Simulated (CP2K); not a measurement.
# C2H3F3 (1,1,1-trifluoroethane): AM1

Aim: the energy change on altering one bond length of C2H3F3 (1,1,1-trifluoroethane) at AM1, from 2 runs. 

The calculation is run with CP2K 2026.2.

7 further runs of the same task are left out: 6 that didn't finish, 1 set aside as unsound or not needed.

**The experiment to reproduce.**

From NIST CCCBDB, for the gas: dipole moment 2.32 D.

How close the calculation comes is told below.

## 1. The structure to begin with

C2H3F3 has 8 atoms, charge 0, and is taken as a singlet. As SMILES, `CC(F)(F)F`. The shape is that of a PBE0-D4/def2-TZVP optimisation.

Bond lengths: C1–C2 1.497 Å, C2–F3 1.341 Å, C2–F4 1.341 Å, C2–F5 1.341 Å, C1–H6 1.089 Å, C1–H7 1.089 Å, C1–H8 1.089 Å. Some angles: C1–C2–F3 111.8°, C1–C2–F4 111.8°, C1–C2–F5 111.8°, F3–C2–F4 107.1°, F3–C2–F5 107.1°, F4–C2–F5 107.1°, C2–C1–H6 109.3°, C2–C1–H7 109.3°, C2–C1–H8 109.3°, H6–C1–H7 109.7°.

## 2. The energy at AM1

Input file mol.inp:

```
&GLOBAL
  PROJECT mol
  RUN_TYPE ENERGY
  PRINT_LEVEL MEDIUM
&END

&FORCE_EVAL
  METHOD Quickstep
  &DFT
    # Quickstep
    &QS
      METHOD AM1
      EPS_DEFAULT 1.0E-10
      &SE
        &COULOMB
          CUTOFF [angstrom] 50
          RC_RANGE [angstrom] 0
        &END
        &EXCHANGE
          CUTOFF [angstrom] 50
          RC_RANGE [angstrom] 0
        &END
      &END
    &END
    &POISSON
      PERIODIC NONE
      POISSON_SOLVER ANALYTIC
    &END
    # self-consistent field
    &SCF
      SCF_GUESS ATOMIC
      EPS_SCF 1.0E-07
      MAX_SCF 150
      &DIAGONALIZATION
        ALGORITHM STANDARD
      &END
      &MIXING
        METHOD DIRECT_P_MIXING
        ALPHA 0.4
      &END
    &END
    &PRINT
      &MOMENTS
        PERIODIC F
        REFERENCE COM
        MAX_MOMENT 1
      &END
      &MO ON
        ENERGIES T
        OCCUPATION_NUMBERS T
        NDIGITS 6
        &EACH
          QS_SCF 0
        &END
        ADD_LAST NUMERIC
      &END
      &HIRSHFELD OFF
      &END
    &END
  &END
  # structure
  &SUBSYS
    # box in angstrom
    &CELL
      ABC 11.2 10.6 11.1
      PERIODIC NONE
    &END
    &COORD
      SCALED T
      C    0.43700893   0.47694811   0.55116216
      C    0.54174107   0.50066509   0.47051351
      F    0.64309821   0.45425943   0.51714414
      F    0.52724107   0.44707075   0.36204505
      F    0.55929464   0.62428774   0.45193694
      H    0.45252679   0.52197642   0.63795495
      H    0.42606250   0.37571226   0.56374775
      H    0.35690179   0.51606132   0.50994595
    &END
  &END
&END
```

Run with:

```bash
$ OMP_NUM_THREADS=1 cp2k.psmp -i mol.inp -o mol.out
```

What it wrote:

```text
CP2K| version string:                                       CP2K version 2026.2
[...]
 GLOBAL| Method name                                                        CP2K
[...]
 GLOBAL| Run type                                                         ENERGY
[...]
                             - Atoms:                                          8
[...]
                             - Spherical basis functions:                     23
[...]
 Number of electrons:                                                         32
[...]
     1 P_Mix/Diag. 0.40E+00    0.0     0.83110934       -58.2382022174 -5.82E+01
[...]
    16 DIIS/Diag.  0.12E-06    0.0     0.00000009       -64.4571319057 -8.53E-14
  *** SCF run converged in    16 steps ***
  Core-core repulsion energy [eV]:                           2779.59861631877402
  Core Hamiltonian energy [eV]:                             -2911.40641773493689
  Two-electron integral energy [eV]:                        -3244.31991432744599
  Electronic energy [eV]:                                   -4533.56637489865989
  Total energy [eV]:                                        -1753.96775857988609
  Atomic reference energy [eV]:                              1746.74911310543757
  Heat of formation [kcal/mol]:                              -166.46593243410302
[...]
 SE_DIPOLE| Moment [Debye]          1.71099754       0.36617477      -1.30605476
 SE_DIPOLE| Derivative [a.u.]       0.00000000       0.00000000       0.00000000
 ENERGY| Total FORCE_EVAL ( QS ) energy [hartree]            -64.457131905744149
[...]
```

It took 1.3 s on 1 thread of Intel Xeon at 2.70GHz, shared host; peak memory 0.23 GiB.

## 3. The distorted shape, same level

Input file gas.inp:

```
&GLOBAL
  PROJECT_NAME gas
  RUN_TYPE ENERGY
  PRINT_LEVEL MEDIUM
&END GLOBAL

&FORCE_EVAL
  METHOD QS
  &DFT
    &QS
      METHOD AM1
      EPS_DEFAULT 1.0E-10
      &SE
        &COULOMB
          CUTOFF [angstrom] 50
          RC_RANGE [angstrom] 0
        &END COULOMB
        &EXCHANGE
          CUTOFF [angstrom] 50
          RC_RANGE [angstrom] 0
        &END EXCHANGE
      &END SE
    &END QS
    &POISSON
      PERIODIC NONE
      POISSON_SOLVER ANALYTIC
    &END POISSON
    ! self-consistent field
    &SCF
      SCF_GUESS ATOMIC
      EPS_SCF 1.0E-07
      MAX_SCF 150
      &DIAGONALIZATION
        ALGORITHM STANDARD
      &END DIAGONALIZATION
      &MIXING
        METHOD DIRECT_P_MIXING
        ALPHA 0.4
      &END MIXING
    &END SCF
    ! extra output
    &PRINT
      &MOMENTS
        PERIODIC F
        REFERENCE COM
        MAX_MOMENT 1
      &END MOMENTS
      &MO ON
        ENERGIES T
        OCCUPATION_NUMBERS T
        NDIGITS 6
        &EACH
          QS_SCF 0
        &END EACH
        ADD_LAST NUMERIC
      &END MO
      &HIRSHFELD OFF
      &END HIRSHFELD
    &END PRINT
  &END DFT
  ! structure
  &SUBSYS
    &CELL
      ABC 11.8 10.8 11.5
      PERIODIC NONE
    &END CELL
    &COORD
      SCALED T
      C    0.41535856   0.47155519   0.56884474
      C    0.56447195   0.50647259   0.45207700
      F    0.66067534   0.46092630   0.49708570
      F    0.55070924   0.45387074   0.34738135
      F    0.58113297   0.62780593   0.43414657
      H    0.43008737   0.51574963   0.65261865
      H    0.40496873   0.37219407   0.58099257
      H    0.33932466   0.50994407   0.52906213
    &END COORD
  &END SUBSYS
&END FORCE_EVAL
```

Run with:

```bash
$ OMP_NUM_THREADS=1 cp2k.psmp gas.inp > gas.out
```

What it wrote:

```text
CP2K| version string:                                       CP2K version 2026.2
[...]
 GLOBAL| Method name                                                        CP2K
[...]
 GLOBAL| Run type                                                         ENERGY
[...]
                             - Atoms:                                          8
[...]
                             - Spherical basis functions:                     23
[...]
 Number of electrons:                                                         32
[...]
     1 P_Mix/Diag. 0.40E+00    0.0     0.82362063       -58.4359429998 -5.84E+01
[...]
    17 DIIS/Diag.  0.25E-07    0.0     0.00000003       -64.3657773866 -1.15E-12
  *** SCF run converged in    17 steps ***
  Core-core repulsion energy [eV]:                           2584.09249239776045
  Core Hamiltonian energy [eV]:                             -2901.58689262099824
  Two-electron integral energy [eV]:                        -2867.97495093971929
  Electronic energy [eV]:                                   -4335.57436809085812
  Total energy [eV]:                                        -1751.48187569309721
  Atomic reference energy [eV]:                              1746.74911310543757
  Heat of formation [kcal/mol]:                              -109.14010667689432
[...]
 SE_DIPOLE| Moment [Debye]          2.35238321       0.50364149      -1.79556518
 SE_DIPOLE| Derivative [a.u.]       0.00000000       0.00000000       0.00000000
 ENERGY| Total FORCE_EVAL ( QS ) energy [hartree]            -64.365777386624757
[...]
```

It took 1.3 s on 1 thread of Intel Xeon at 2.70GHz, shared host; peak memory 0.23 GiB.

## 4. Summary of results

Level: AM1.

| quantity | value |
| --- | --- |
| first shape: total energy | -64.45713 Eh |
| first shape: dipole moment | 2.18 D |
| first shape: HOMO energy | -13.02 eV |
| first shape: heat of formation | -166.5 kcal/mol |
| distorted shape: total energy | -64.36578 Eh |
| distorted shape: dipole moment | 3.00 D |
| distorted shape: HOMO energy | -10.54 eV |
| distorted shape: heat of formation | -109.1 kcal/mol |
| energy change with the C1–C2 bond stretched from 1.497 to 2.245 Å | 2.486 eV |

In words: One bond (distorted shape) is far stretched, which a spin-restricted single reference describes badly. With the C1–C2 bond stretched from 1.497 to 2.245 Å the energy rises by 2.49 eV (240 kJ/mol). The first shape isn't relaxed at this level, so the change isn't measured from a minimum. A restricted reference can't describe the breaking bond well at this length. Experiment gives 2.32 D for the dipole moment (NIST CCCBDB), so the computed value is 0.14 D (6 %) too low.
